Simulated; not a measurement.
# AlN (quintet): correlated methods under varied settings

Aim: run AlN (quintet) at one geometry under a spread of methods and options, and see what each costs and gives.

Computed with an electronic-structure code, Gaussian basis. Level: the settings change from run to run.

17 further runs of the same task are left out: 7 that didn't finish, 10 set aside as unsound or not needed.

## 1. The system

The geometry is a PBE0/def2-TZVPD stationary point (not a proven minimum) of the parent state, kept for this charge and spin.

2 atoms, charge 0, spin multiplicity 5.

Atoms are counted from 1 here; the program's logs count them from 0.

Bond lengths: Al1–N2 1.852 Å.

## 2. NEVPT2(12,9)/STO-3G

in.yaml reads:

```yaml
crystal:
  periodic: [false, false, false]
  atoms:
    - {symbol: Al, position_ang: [0.000000, 0.000000, 0.000000]}
    - {symbol: N, position_ang: [0.000000, 0.000000, 1.852000]}
basis:
  gaussian: {orbitals: STO-3G}
magnetization: {spin_polarized: false, initial_magnetization: 4}
correlation: {method: sc_nevpt2, electrons: all, active_space: {window: {electrons: 12, orbitals: 9}}}
accuracy: high
output: {forces: true}
```

On the command line:

```bash
dft run in.yaml --threads 1 --pin off --events-out ev --progress --plain --max-ram 2393MiB
```

What it wrote:

```text
Functional definition: HF
  name "HF"
  cite "Fock, Z. Phys. 61, 126 (1930) doi:10.1007/BF01340294"
  parent pbe
  exchange = exact_x
  correlation = 0
224 factors; integrals over basis functions are off by at most 1.2e-8 eV
mean field evaluation 1: about -7960.4777 eV, gradient 2.7e0 eV
mean field evaluation 2: about -7960.5026 eV, gradient 2.7e0 eV
mean field evaluation 4: about -7960.6259 eV, gradient 8.1e-1 eV
mean field evaluation 8: about -7960.6911 eV, gradient 7.8e-3 eV
mean field evaluation 16: about -7960.6911 eV, gradient 1.1e-2 eV
mean field -7960.69113370 eV, -292.5500032132 hartree, gradient 5.6e-8 eV, S^2 6.000000; 2 other end points of the search recorded, 0 dependent functions left out
reference -7960.69113370 eV, -292.5500032132 hartree; 12, 8 occupied and 2, 6 virtual orbitals, 224 factors
state -7961.49767272 eV, -292.5796429755 hartree
state -7961.49767272 eV, -292.5796429755 hartree; corrected -7961.72886487 eV, -292.5881391302 hartree
the calculation of the forces begins
Total energy: -7961.72886487 eV, -292.5881391302 hartree
Atom 0 at     0.000000     0.000000     0.000000 Å, force     0.000000     0.000000    -3.618545 eV/Å
Atom 1 at     0.000000     0.000000     1.852000 Å, force    -0.000000    -0.000000     3.618545 eV/Å
Dipole moment:    -0.000000    -0.000000    -0.408401 e Å
```

Run time: 3.9 s. Hardware: 1 thread of Arm Neoverse V2, shared host.

From the report: 311 determinants; active occupations 2.00, 2.00, 2.00, 1.97, 1.00, 1.00, 1.00, 1.00, 0.04.

## 3. NEVPT2(12,9)/STO-3G

Edit in.yaml of step 2 so:

```diff
@@ -9,3 +9,2 @@
 correlation: {method: sc_nevpt2, electrons: all, active_space: {window: {electrons: 12, orbitals: 9}}}
-accuracy: high
 output: {forces: true}
```

The command is unchanged.

What it wrote, cut to the lines that bear on the results:

```text
Functional definition: HF
  name "HF"
  cite "Fock, Z. Phys. 61, 126 (1930) doi:10.1007/BF01340294"
  parent pbe
[...]
156 factors; integrals over basis functions are off by at most 3.2e-5 eV
[...]
mean field -7960.69105975 eV, -292.5500004955 hartree, gradient 1.3e-6 eV, S^2 6.000000; 2 other end points of the search recorded, 0 dependent functions left out
reference -7960.69105975 eV, -292.5500004955 hartree; 12, 8 occupied and 2, 6 virtual orbitals, 156 factors
state -7961.49759836 eV, -292.5796402429 hartree
state -7961.49759836 eV, -292.5796402429 hartree; corrected -7961.72879067 eV, -292.5881364036 hartree
[...]
Total energy: -7961.72879067 eV, -292.5881364036 hartree
Atom 0 at     0.000000     0.000000     0.000000 Å, force     0.000000     0.000000    -3.618775 eV/Å
Atom 1 at     0.000000     0.000000     1.852000 Å, force    -0.000000    -0.000000     3.618775 eV/Å
Dipole moment:    -0.000000    -0.000000    -0.408402 e Å
```

It took 3.7 s on 1 thread of Arm Neoverse V2, shared host.

From the report: 311 determinants; active occupations 2.00, 2.00, 2.00, 1.97, 1.00, 1.00, 1.00, 1.00, 0.04.

## 4. CCSD on UHF/6-31G

in.yaml reads:

```yaml
crystal:
  periodic: [false, false, false]
  atoms:
    - {symbol: Al, position_ang: [0.000000, 0.000000, 0.000000]}
    - {symbol: N, position_ang: [0.000000, 0.000000, 1.852000]}
basis:
  gaussian: {orbitals: 6-31G}
magnetization: {spin_polarized: true, initial_magnetization: 4}
correlation: {method: ccsd, electrons: outside_noble_gas}
accuracy: high
output: {forces: true}
```

Launched as before.

What it wrote, cut to the lines that bear on the results:

```text
Functional definition: HF
  name "HF"
  cite "Fock, Z. Phys. 61, 126 (1930) doi:10.1007/BF01340294"
  parent pbe
[...]
475 factors; integrals over basis functions are off by at most 2.3e-9 eV
[...]
mean field -8059.53483615 eV, -296.1824422796 hartree, gradient 2.5e-8 eV, S^2 6.033194; 7 other end points of the search recorded, 0 dependent functions left out
determinant -8059.53483615 eV, -296.1824422796 hartree, with singles and doubles -8061.72144578 eV, -296.2627987014 hartree
determinant -8057.93261257 eV, -296.1235616489 hartree, with singles and doubles -8060.17954463 eV, -296.2061348794 hartree
determinant -8057.61131945 eV, -296.1117543445 hartree, with singles and doubles -8059.66677174 eV, -296.1872908230 hartree
determinant -8056.78752414 eV, -296.0814804254 hartree, with singles and doubles -8059.27607615 eV, -296.1729330250 hartree
6 core orbitals not correlated: weight in the atoms' cores, before any rotation towards them, 1.000 or more for the frozen orbitals, at most 0.000 for the correlated occupied ones
reference -8059.53483615 eV, -296.1824422796 hartree; 6, 2 occupied and 10, 14 virtual orbitals, 475 factors
second order -1.69589955 eV of doubles, -0.00000000 eV of singles
cycle   1  -2.18640081 eV  change    2.1e-4 eV  update   7.5e-4
[...]
cycle  19  -2.18647071 eV  change   7.3e-11 eV  update  4.6e-10
[...]
Total energy: -8061.72130686 eV, -296.2627935961 hartree
Atom 0 at     0.000000     0.000000     0.000000 Å, force     0.000000     0.000000    -4.323878 eV/Å
Atom 1 at     0.000000     0.000000     1.852000 Å, force    -0.000000    -0.000000     4.323878 eV/Å
Dipole moment:     0.000000     0.000000    -0.241347 e Å
```

Run time: 0.96 s. Hardware: 1 thread of Arm Neoverse V2, shared host.

From the report: ⟨S²⟩ of the determinant 6.033 (pure quintet: 6.00); correlation -2.1865 eV; T1 0.024; largest double amplitude 0.06.

## 5. BCCD on UHF/aug-cc-pVDZ

in.yaml reads:

```yaml
crystal:
  periodic: [false, false, false]
  atoms:
    - {symbol: Al, position_ang: [0.000000, 0.000000, 0.000000]}
    - {symbol: N, position_ang: [0.000000, 0.000000, 1.852000]}
basis:
  gaussian: {orbitals: aug-cc-pVDZ}
magnetization: {spin_polarized: true, initial_magnetization: 4}
correlation: {method: bccd, electrons: valence}
scf: {lower_state_search: off}
```

The command is unchanged.

What it wrote, cut to the lines that bear on the results:

```text
Functional definition: HF
  name "HF"
  cite "Fock, Z. Phys. 61, 126 (1930) doi:10.1007/BF01340294"
  parent pbe
[...]
503 factors; integrals over basis functions are off by at most 8.6e-4 eV
[...]
mean field -8060.97974035 eV, -296.2355415295 hartree, gradient 2.1e-6 eV, S^2 6.028428; 0 other end points of the search recorded, 0 dependent functions left out
6 core orbitals not correlated: weight in the atoms' cores, before any rotation towards them, 1.000 or more for the frozen orbitals, at most 0.000 for the correlated occupied ones
reference -8060.97974035 eV, -296.2355415295 hartree; 6, 2 occupied and 38, 42 virtual orbitals, 503 factors
second order -3.37164096 eV of doubles, -0.00000000 eV of singles
cycle   1  -3.83553742 eV  change   -4.6e-1 eV  update   6.7e-2
[...]
cycle  13  -4.06286978 eV  change   -5.6e-6 eV  update   9.2e-6
Total energy: -8065.04261013 eV, -296.3848492402 hartree
Checks for a lower state left out: stability, starts, cluster_reference, orbital_swaps, neighbouring_geometries, increment
```

It took 0.93 s on 1 thread of Arm Neoverse V2, shared host.

From the report: ⟨S²⟩ of the determinant 6.028 (pure quintet: 6.00); correlation -4.0629 eV; largest double amplitude 0.03.

## 6. BCCD on ROHF/aug-cc-pVDZ

in.yaml reads:

```yaml
crystal:
  periodic: [false, false, false]
  atoms:
    - {symbol: Al, position_ang: [0.000000, 0.000000, 0.000000]}
    - {symbol: N, position_ang: [0.000000, 0.000000, 1.852000]}
basis:
  gaussian: {orbitals: aug-cc-pVDZ}
magnetization: {spin_polarized: false, initial_magnetization: 4}
correlation: {method: bccd, electrons: outside_noble_gas}
accuracy: high
```

Launched as before.

What it wrote, cut to the lines that bear on the results:

```text
Functional definition: HF
  name "HF"
  cite "Fock, Z. Phys. 61, 126 (1930) doi:10.1007/BF01340294"
  parent pbe
[...]
899 factors; integrals over basis functions are off by at most 2.9e-9 eV
[...]
mean field -8060.75310440 eV, -296.2272128118 hartree, gradient 2.3e-8 eV, S^2 6.000000; 8 other end points of the search recorded, 0 dependent functions left out
[...]
determinant -8060.75310440 eV, -296.2272128118 hartree, with singles and doubles -8064.98836964 eV, -296.3828559387 hartree
determinant -8059.24089900 eV, -296.1716402886 hartree, with singles and doubles -8063.38227424 eV, -296.3238330214 hartree
determinant -8058.93274741 eV, -296.1603159265 hartree, with singles and doubles -8063.03205698 eV, -296.3109627745 hartree
determinant -8058.21135773 eV, -296.1338053447 hartree, with singles and doubles -8062.83659347 eV, -296.3037796229 hartree
6 core orbitals not correlated: weight in the atoms' cores, before any rotation towards them, 1.000 or more for the frozen orbitals, at most 0.000 for the correlated occupied ones
reference -8060.75310440 eV, -296.2272128118 hartree; 6, 2 occupied and 38, 42 virtual orbitals, 899 factors
second order -3.46121223 eV of doubles, -0.12023380 eV of singles
cycle   1  -4.26528396 eV  change   -2.1e-1 eV  update   2.8e-2
[...]
cycle  25  -4.28775465 eV  change  -2.7e-10 eV  update  7.3e-10
Total energy: -8065.04085904 eV, -296.3847848888 hartree
```

Run time: 4.8 s. Hardware: 1 thread of Arm Neoverse V2, shared host.

From the report: correlation -4.2878 eV; largest double amplitude 0.03.

## 7. MP2 on UHF/cc-pVDZ

in.yaml reads:

```yaml
crystal:
  periodic: [false, false, false]
  atoms:
    - {symbol: Al, position_ang: [0.000000, 0.000000, 0.000000]}
    - {symbol: N, position_ang: [0.000000, 0.000000, 1.852000]}
basis:
  gaussian: {orbitals: cc-pVDZ}
magnetization: {spin_polarized: true, initial_magnetization: 4}
correlation: {method: mp2, electrons: all}
accuracy: high
```

The command is unchanged.

What it wrote:

```text
Functional definition: HF
  name "HF"
  cite "Fock, Z. Phys. 61, 126 (1930) doi:10.1007/BF01340294"
  parent pbe
  exchange = exact_x
  correlation = 0
619 factors; integrals over basis functions are off by at most 2.6e-9 eV
mean field evaluation 1: about -8059.8375 eV, gradient 6.3e0 eV
mean field evaluation 2: about -8059.8421 eV, gradient 6.3e0 eV
mean field evaluation 4: about -8060.4595 eV, gradient 1.5e0 eV
mean field evaluation 8: about -8060.7274 eV, gradient 3.0e-1 eV
mean field evaluation 16: about -8060.3048 eV, gradient 4.3e0 eV
mean field evaluation 32: about -8060.7361 eV, gradient 3.6e-1 eV
mean field -8060.73141953 eV, -296.2264159077 hartree, gradient 6.1e-8 eV, S^2 6.026841; 4 other end points of the search recorded, 0 dependent functions left out
reference -8060.73141953 eV, -296.2264159077 hartree; 12, 8 occupied and 20, 24 virtual orbitals, 619 factors
second order -3.39163952 eV of doubles, -0.00000000 eV of singles
Total energy: -8064.12305905 eV, -296.3510563611 hartree
```

It took 0.36 s on 1 thread of Arm Neoverse V2, shared host.

From the report: ⟨S²⟩ of the determinant 6.027 (pure quintet: 6.00).

## 8. BCCD on ROHF/aug-cc-pVDZ

in.yaml reads:

```yaml
crystal:
  periodic: [false, false, false]
  atoms:
    - {symbol: Al, position_ang: [0.000000, 0.000000, 0.000000]}
    - {symbol: N, position_ang: [0.000000, 0.000000, 1.852000]}
basis:
  gaussian: {orbitals: aug-cc-pVDZ}
magnetization: {spin_polarized: false, initial_magnetization: 4}
correlation: {method: bccd, electrons: outside_noble_gas}
scf: {lower_state_search: off}
```

Launched as before.

What it wrote, cut to the lines that bear on the results:

```text
Functional definition: HF
  name "HF"
  cite "Fock, Z. Phys. 61, 126 (1930) doi:10.1007/BF01340294"
  parent pbe
[...]
503 factors; integrals over basis functions are off by at most 8.6e-4 eV
[...]
mean field -8060.75307271 eV, -296.2272116474 hartree, gradient 1.2e-6 eV, S^2 6.000000; 0 other end points of the search recorded, 0 dependent functions left out
6 core orbitals not correlated: weight in the atoms' cores, before any rotation towards them, 1.000 or more for the frozen orbitals, at most 0.000 for the correlated occupied ones
reference -8060.75307271 eV, -296.2272116474 hartree; 6, 2 occupied and 38, 42 virtual orbitals, 503 factors
second order -3.46120909 eV of doubles, -0.12023389 eV of singles
cycle   1  -4.04704719 eV  change   -4.6e-1 eV  update   7.0e-2
[...]
cycle  14  -4.28775389 eV  change   -5.0e-7 eV  update   4.4e-6
Total energy: -8065.04082660 eV, -296.3847836966 hartree
Checks for a lower state left out: stability, starts, cluster_reference, orbital_swaps, neighbouring_geometries, increment
```

Wall time 0.93 s (1 thread of Arm Neoverse V2, shared host).

From the report: correlation -4.2878 eV; largest double amplitude 0.03.

## 9. NEVPT4(SD)(4,7)/cc-pVDZ

in.yaml reads:

```yaml
crystal:
  periodic: [false, false, false]
  atoms:
    - {symbol: Al, position_ang: [0.000000, 0.000000, 0.000000]}
    - {symbol: N, position_ang: [0.000000, 0.000000, 1.852000]}
basis:
  gaussian: {orbitals: cc-pVDZ}
magnetization: {spin_polarized: false, initial_magnetization: 4}
correlation: {method: fic_nevpt4_sd, electrons: outside_noble_gas, active_space: {window: {electrons: 4, orbitals: 7}}}
```

Same command.

What it wrote:

```text
Functional definition: HF
  name "HF"
  cite "Fock, Z. Phys. 61, 126 (1930) doi:10.1007/BF01340294"
  parent pbe
  exchange = exact_x
  correlation = 0
318 factors; integrals over basis functions are off by at most 4.1e-4 eV
mean field evaluation 1: about -8059.6408 eV, gradient 7.7e0 eV
mean field evaluation 2: about -8059.6438 eV, gradient 7.7e0 eV
mean field evaluation 4: about -8060.3561 eV, gradient 1.5e0 eV
mean field evaluation 8: about -8060.5064 eV, gradient 2.1e-1 eV
mean field evaluation 16: about -8060.5068 eV, gradient 3.0e-2 eV
mean field -8060.50676531 eV, -296.2181600174 hartree, gradient 1.6e-6 eV, S^2 6.000000; 4 other end points of the search recorded, 0 dependent functions left out
reference -8060.50676531 eV, -296.2181600174 hartree; 12, 8 occupied and 20, 24 virtual orbitals, 318 factors
state -8060.70676579 eV, -296.2255098996 hartree
state -8060.70676579 eV, -296.2255098996 hartree; corrected -8064.53299956 eV, -296.3661213971 hartree
Total energy: -8064.53299956 eV, -296.3661213971 hartree
```

Wall time 1.3 s (1 thread of Arm Neoverse V2, shared host).

From the report: 12 determinants; active occupations 1.00, 1.00, 1.00, 1.00, 0.00, 0.00, 0.00.

## 10. BCCD/6-31++G**

in.yaml reads:

```yaml
crystal:
  periodic: [false, false, false]
  atoms:
    - {symbol: Al, position_ang: [0.000000, 0.000000, 0.000000]}
    - {symbol: N, position_ang: [0.000000, 0.000000, 1.852000]}
basis:
  gaussian: {orbitals: "6-31++G**", fitting: {mean_field: def2-universal-jkfit}}
magnetization: {spin_polarized: true, initial_magnetization: 4}
hamiltonian: {xc: {name: r2SCAN}}
correlation: {method: bccd, electrons: all}
output: {forces: true}
```

The command is unchanged.

What it wrote, cut to the lines that bear on the results:

```text
Functional definition: r2SCAN
  name "r2SCAN"
  cite "Furness, Kaplan, Ning, Perdew & Sun, J. Phys. Chem. Lett. 11, 8208 (2020) doi:10.1021/acs.jpclett.0c02405"
  cite "Furness, Kaplan, Ning, Perdew & Sun, J. Phys. Chem. Lett. 11, 9248 (2020) doi:10.1021/acs.jpclett.0c03077"
  parent r2scan
[...]
205 factors; integrals over basis functions are off by at most 4.2e-2 eV
[...]
mean field -8078.65973286 eV, -296.8852692703 hartree, gradient 8.1e-6 eV, S^2 6.010795; 6 other end points of the search recorded, 0 dependent functions left out
reference -8060.10675156 eV, -296.2034597832 hartree; 12, 8 occupied and 30, 34 virtual orbitals, 205 factors
second order -3.92498168 eV of doubles, -0.19371075 eV of singles
cycle   1  -4.38396901 eV  change   -2.7e-1 eV  update   6.2e-2
[...]
cycle  16  -4.56232234 eV  change   -2.0e-7 eV  update   3.5e-7
[...]
Total energy: -8064.66907390 eV, -296.3711220366 hartree
Atom 0 at     0.000000     0.000000     0.000000 Å, force    -0.000000     0.000000    -2.623312 eV/Å
Atom 1 at     0.000000     0.000000     1.852000 Å, force     0.000000     0.000000     2.623312 eV/Å
Dipole moment:     0.000000    -0.000000    -0.220044 e Å
```

It took 9 s on 1 thread of Arm Neoverse V2, shared host.

From the report: ⟨S²⟩ of the determinant 6.011 (pure quintet: 6.00); correlation -4.5623 eV; largest double amplitude 0.04.

## 11. The runs in one table

Where basis and cores are those of an earlier UCCSDT(Q)/aug-cc-pVDZ run (-8065.2273 eV), and the state is the same kind, the miss against it is given.

```
                              level         correlated  functions  energy (eV)  from UCCSDT(Q) (meV)    time
                NEVPT2(12,9)/STO-3G                all         14   -7961.7289                         3.9 s
                NEVPT2(12,9)/STO-3G                all         14   -7961.7288                         3.7 s
                  CCSD on UHF/6-31G  outside noble gas         22   -8061.7213                        0.96 s
            BCCD on UHF/aug-cc-pVDZ            valence         50   -8065.0426                 184.7  0.93 s
           BCCD on ROHF/aug-cc-pVDZ  outside noble gas         50   -8065.0409                 186.5   4.8 s
                 MP2 on UHF/cc-pVDZ                all         32   -8064.1231                        0.36 s
           BCCD on ROHF/aug-cc-pVDZ  outside noble gas         50   -8065.0408                 186.5  0.93 s
            NEVPT4(SD)(4,7)/cc-pVDZ  outside noble gas         32   -8064.5330                         1.3 s
BCCD/6-31++G** (on r2SCAN orbitals)                all         42   -8064.6691                           9 s
```

## 12. Results

```
quantity                                     value
    runs                                         9
quickest                MP2 on UHF/cc-pVDZ, 0.36 s
 slowest  BCCD/6-31++G** (on r2SCAN orbitals), 9 s
```

**Reading.** Total energies in different bases, with other cores or another treatment of relativity can't be set against each other. BCCD/6-31++G** (on r2SCAN orbitals) took 25 times as long as MP2 on UHF/cc-pVDZ; the jobs differ in more than the method. Among the correlated runs with a miss given, it spans +185 to +186 meV.
